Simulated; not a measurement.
Problem. CaF$_{2}$ (fluorite, space group No. 225) is relaxed with plane-wave PAW r²SCAN. What lattice parameters of the conventional cell result?

Solution. a = 5.441 Å.

Problem. Is it a metal or does it have a gap at this level?

Solution. A gap of 8.03 eV, indirect.

Measured, for comparison: gap (eV) 11.80 [indirect; temperature not stated; as given in E. Cadelano, G. Cappellini, The European Physical Journal B (2011), arXiv:1107.5962] against 8.03; a (Å) 5.466 [temperature not stated; as given in M. Råsander, M. A. Moram, The Journal of Chemical Physics (2015), arXiv:1505.02379] against 5.441. The calculation is for a static lattice.

Space group Fm-3m (fluorite). The cell was relaxed with r²SCAN under the symmetry of its start.

Potentials: the earlier of the program's two PAW sets. The files were generated under PBE; for other functionals the program regenerates the frozen cores, and for LDA and PBEsol the local potential too.
